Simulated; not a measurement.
# AlPNH (singlet): one geometry, many settings, part 2 of 2

Gaussian basis; the settings change from run to run. The steps go on from the part before.

## 7. CISD/cc-pVDZ

Input file in.yaml:

```yaml
crystal:
  periodic: [false, false, false]
  atoms:
    - {symbol: Al, position_ang: [0.000000, 0.194411, 1.631818]}
    - {symbol: P, position_ang: [0.000000, 0.196128, -1.425444]}
    - {symbol: N, position_ang: [0.000000, -0.686115, 0.014898]}
    - {symbol: H, position_ang: [0.000000, -1.696652, -0.085591]}
basis:
  gaussian: {orbitals: cc-pVDZ}
correlation: {active_space: {ras: {orbitals: [7, 0, 37], electrons: 14, max_holes: 2, max_particles: 2}, fixed_orbitals: true}}
scf: {lower_state_search: off}
output: {forces: true}
```

Run with:

```bash
dft run in.yaml --threads 1 --pin off --events-out ev --progress --plain --max-ram 2393MiB
```

The log of the run, shortened:

```text
Functional definition: HF
  name "HF"
  cite "Fock, Z. Phys. 61, 126 (1930) doi:10.1007/BF01340294"
  parent pbe
[...]
554 factors; integrals over basis functions are off by at most 1.4e-3 eV
[...]
mean field -17351.36158323 eV, -637.6507770084 hartree, gradient 2.5e-6 eV, S^2 0.000000; 0 other end points of the search recorded, 0 dependent functions left out
reference -17351.36158323 eV, -637.6507770084 hartree; 18, 18 occupied and 37, 37 virtual orbitals, 554 factors
state -17359.66249896 eV, -637.9558300350 hartree
[...]
Total energy: -17359.66249896 eV, -637.9558300350 hartree
Atom 0 at     0.000000     0.194411     1.631818 Å, force    -0.000000     0.945486     0.532121 eV/Å
Atom 1 at     0.000000     0.196128    -1.425444 Å, force    -0.000000     0.138701     0.847006 eV/Å
Atom 2 at     0.000000    -0.686115     0.014898 Å, force     0.000000    -0.773564    -1.236231 eV/Å
Atom 3 at     0.000000    -1.696652    -0.085591 Å, force    -0.000000    -0.310623    -0.142896 eV/Å
Dipole moment:     0.000000    -0.361607     0.188321 e Å
Checks for a lower state left out: starts, cluster_reference, orbital_swaps, neighbouring_geometries, increment
```

Run time: 3.1 s. Hardware: 1 thread of Arm Neoverse V1, shared host.

From the report: 50,558 determinants.

## 8. CCSD(T) on UHF/6-31G

Input file in.yaml:

```yaml
crystal:
  periodic: [false, false, false]
  atoms:
    - {symbol: Al, position_ang: [0.000000, 0.194411, 1.631818]}
    - {symbol: P, position_ang: [0.000000, 0.196128, -1.425444]}
    - {symbol: N, position_ang: [0.000000, -0.686115, 0.014898]}
    - {symbol: H, position_ang: [0.000000, -1.696652, -0.085591]}
basis:
  gaussian: {orbitals: 6-31G}
magnetization: {spin_polarized: true, initial_magnetization: 0}
correlation: {method: ccsd_t, electrons: valence, diis_vectors: 12}
```

The command is unchanged.

The log of the run, shortened:

```text
Functional definition: HF
  name "HF"
  cite "Fock, Z. Phys. 61, 126 (1930) doi:10.1007/BF01340294"
  parent pbe
[...]
442 factors; integrals over basis functions are off by at most 2.8e-4 eV
[...]
mean field -17349.47884117 eV, -637.5815875138 hartree, gradient 1.8e-6 eV, S^2 0.828020; 23 other end points of the search recorded, 0 dependent functions left out
determinant -17349.47884117 eV, -637.5815875138 hartree, with singles and doubles -17354.94123318 eV, -637.7823267177 hartree
determinant -17349.33262071 eV, -637.5762140111 hartree, with singles and doubles -17354.70556475 eV, -637.7736660626 hartree
determinant -17348.13466391 eV, -637.5321899107 hartree, with singles and doubles -17352.78080226 eV, -637.7029323457 hartree
determinant -17347.52735741 eV, -637.5098718083 hartree, with singles and doubles -17352.08434728 eV, -637.6773380973 hartree
[...]
determinant -17349.33262071 eV, -637.5762140111 hartree, with singles and doubles -17354.80847995 eV, -637.7774481265 hartree
determinant -17349.11838348 eV, -637.5683409380 hartree, with singles and doubles -17354.85823663 eV, -637.7792766507 hartree
determinant -17347.27537585 eV, -637.5006116568 hartree, with singles and doubles -17352.75338633 eV, -637.7019248290 hartree
11 core orbitals not correlated: weight in the atoms' cores, before any rotation towards them, 1.000 or more for the frozen orbitals, at most 0.000 for the correlated occupied ones
reference -17349.47884117 eV, -637.5815875138 hartree; 7, 7 occupied and 19, 19 virtual orbitals, 442 factors
second order -4.76466678 eV of doubles, -0.00000000 eV of singles
cycle   1  -5.47024155 eV  change   -1.2e-6 eV  update   3.3e-6
perturbative correction -0.17414437 eV, -0.0063996876 hartree
WARN: the results are in doubt because among natural orbitals full CI differs from the method by +0.143 eV
Total energy: -17355.12322709 eV, -637.7890148705 hartree
In doubt: among natural orbitals full CI differs from the method by +0.143 eV
```

It took 8.5 s on 1 thread of Arm Neoverse V1, shared host.

From the report: ⟨S²⟩ of the determinant 0.828 (pure singlet: 0.00); correlation -5.6444 eV; T1 0.036; largest double amplitude 0.07. The determinant is far from a pure spin state, so its energy mixes those of several spin states (harmless only where they are near-degenerate, as at dissociation). Mind the lines of doubt at the end of the log.

## 9. BCCD(T) on UHF/6-31G

in.yaml, as its differences from that of step 8:

```diff
@@ -10,2 +10,2 @@
 magnetization: {spin_polarized: true, initial_magnetization: 0}
-correlation: {method: ccsd_t, electrons: valence, diis_vectors: 12}
+correlation: {method: bccd_t, electrons: outside_noble_gas}
```

The command is unchanged.

The log of the run, shortened:

```text
Functional definition: HF
  name "HF"
  cite "Fock, Z. Phys. 61, 126 (1930) doi:10.1007/BF01340294"
  parent pbe
[...]
442 factors; integrals over basis functions are off by at most 2.8e-4 eV
[...]
mean field -17349.47884117 eV, -637.5815875138 hartree, gradient 1.8e-6 eV, S^2 0.828020; 23 other end points of the search recorded, 0 dependent functions left out
determinant -17349.47884117 eV, -637.5815875138 hartree, with singles and doubles -17354.94123318 eV, -637.7823267177 hartree
determinant -17349.33262071 eV, -637.5762140111 hartree, with singles and doubles -17354.70556475 eV, -637.7736660626 hartree
determinant -17348.13466391 eV, -637.5321899107 hartree, with singles and doubles -17352.78080226 eV, -637.7029323457 hartree
determinant -17347.52735741 eV, -637.5098718083 hartree, with singles and doubles -17352.08434728 eV, -637.6773380973 hartree
[...]
determinant -17349.47884117 eV, -637.5815875138 hartree, with singles and doubles -17354.94908155 eV, -637.7826151400 hartree
determinant -17349.33262071 eV, -637.5762140111 hartree, with singles and doubles -17354.80847995 eV, -637.7774481265 hartree
11 core orbitals not correlated: weight in the atoms' cores, before any rotation towards them, 1.000 or more for the frozen orbitals, at most 0.000 for the correlated occupied ones
reference -17349.47884117 eV, -637.5815875138 hartree; 7, 7 occupied and 19, 19 virtual orbitals, 442 factors
second order -4.76466678 eV of doubles, -0.00000000 eV of singles
cycle   1  -5.43738697 eV  change    3.3e-2 eV  update   1.8e-2
[...]
cycle  15  -5.44122421 eV  change   -1.0e-5 eV  update   1.1e-5
perturbative correction -0.20699753 eV, -0.0076070190 hartree
WARN: the results are in doubt because among natural orbitals full CI differs from the method by +0.138 eV
Total energy: -17355.12706291 eV, -637.7891558342 hartree
In doubt: among natural orbitals full CI differs from the method by +0.138 eV
```

Run time: 8.5 s. Hardware: 1 thread of Arm Neoverse V1, shared host.

From the report: ⟨S²⟩ of the determinant 0.828 (pure singlet: 0.00); correlation -5.6482 eV; largest double amplitude 0.08. The determinant is far from a pure spin state, so its energy mixes those of several spin states (harmless only where they are near-degenerate, as at dissociation). Mind the lines of doubt at the end of the log.

## 10. BCCD(T) on UHF/6-31G*

in.yaml, as its differences from that of step 9:

```diff
@@ -8,4 +8,6 @@
 basis:
-  gaussian: {orbitals: 6-31G}
+  gaussian: {orbitals: "6-31G*"}
 magnetization: {spin_polarized: true, initial_magnetization: 0}
-correlation: {method: bccd_t, electrons: outside_noble_gas}
+correlation: {method: bccd_t, electrons: valence}
+scf: {lower_state_search: light}
+output: {forces: true}
```

The command is unchanged.

The log of the run, shortened:

```text
Functional definition: HF
  name "HF"
  cite "Fock, Z. Phys. 61, 126 (1930) doi:10.1007/BF01340294"
  parent pbe
[...]
500 factors; integrals over basis functions are off by at most 8.0e-4 eV
[...]
mean field -17350.94507361 eV, -637.6354705623 hartree, gradient 2.9e-6 eV, S^2 0.890553; 23 other end points of the search recorded, 0 dependent functions left out
determinant -17350.94507361 eV, -637.6354705623 hartree, with singles and doubles -17359.61539731 eV, -637.9540990811 hartree
determinant -17350.82349214 eV, -637.6310025257 hartree, with singles and doubles -17359.39522104 eV, -637.9460077526 hartree
determinant -17349.51794133 eV, -637.5830244182 hartree, with singles and doubles -17357.34102567 eV, -637.8705174652 hartree
determinant -17348.94552058 eV, -637.5619883438 hartree, with singles and doubles -17356.70025325 eV, -637.8469695129 hartree
[...]
reference -17350.94507361 eV, -637.6354705623 hartree; 7, 7 occupied and 37, 37 virtual orbitals, 500 factors
second order -7.73925305 eV of doubles, -0.00000000 eV of singles
cycle   1  -8.64154465 eV  change    3.6e-2 eV  update   1.8e-2
[...]
cycle  23  -8.64882680 eV  change    1.4e-8 eV  update   7.4e-8
perturbative correction -0.34151011 eV, -0.0125502650 hartree
WARN: the results are in doubt because among natural orbitals full CI differs from the method by +0.176 eV
[...]
Total energy: -17359.93541052 eV, -637.9658593498 hartree
Atom 0 at     0.000000     0.194411     1.631818 Å, force     0.000000     0.504273     0.371275 eV/Å
Atom 1 at     0.000000     0.196128    -1.425444 Å, force     0.000000     0.372043    -0.075252 eV/Å
Atom 2 at     0.000000    -0.686115     0.014898 Å, force    -0.000000    -0.409734    -0.230853 eV/Å
Atom 3 at     0.000000    -1.696652    -0.085591 Å, force     0.000000    -0.466582    -0.065171 eV/Å
Dipole moment:    -0.000000    -0.355271     0.194736 e Å
In doubt: among natural orbitals full CI differs from the method by +0.176 eV
```

Wall time 34 s (1 thread of Arm Neoverse V1, shared host).

From the report: ⟨S²⟩ of the determinant 0.891 (pure singlet: 0.00); correlation -8.9903 eV; largest double amplitude 0.08. The determinant is far from a pure spin state, so its energy mixes those of several spin states (harmless only where they are near-degenerate, as at dissociation). Mind the lines of doubt at the end of the log.

## 11. The runs in one table

 † marks a result that the program doubts.

| level | correlated | functions | energy (eV) | time |
| --- | --- | --- | --- | --- |
| CCSD/STO-3G (on B3LYP orbitals) † | all | 24 | -17151.6087 | 4.9 s |
| BCCD(T)/cc-pVDZ (on PBE0 orbitals) | valence | 55 | -17361.1111 | 2.9 s |
| CISD/cc-pVDZ | valence | 55 | -17359.6625 | 2.4 s |
| BCCD on RHF/cc-pVDZ | outside noble gas | 55 | -17360.7836 | 2.1 s |
| BCCD on UHF/cc-pVDZ (beside a point charge) † | valence | 55 | -17360.8988 | 19 s |
| CISD/cc-pVDZ | outside noble gas | 55 | -17359.6625 | 3.1 s |
| CCSD(T) on UHF/6-31G † | valence | 37 | -17355.1232 | 8.5 s |
| BCCD(T) on UHF/6-31G † | outside noble gas | 37 | -17355.1271 | 8.5 s |
| BCCD(T) on UHF/6-31G* † | valence | 55 | -17359.9354 | 34 s |

## 12. What came out

What follows sums up all 2 parts.

```
quantity                          value
    runs                              9
quickest     BCCD on RHF/cc-pVDZ, 2.1 s
 slowest  BCCD(T) on UHF/6-31G* †, 34 s
```

What this shows: Total energies in different bases, with other cores or another treatment of relativity can't be set against each other. BCCD(T) on UHF/6-31G* † took 16 times as long as BCCD on RHF/cc-pVDZ; the jobs differ in more than the method.
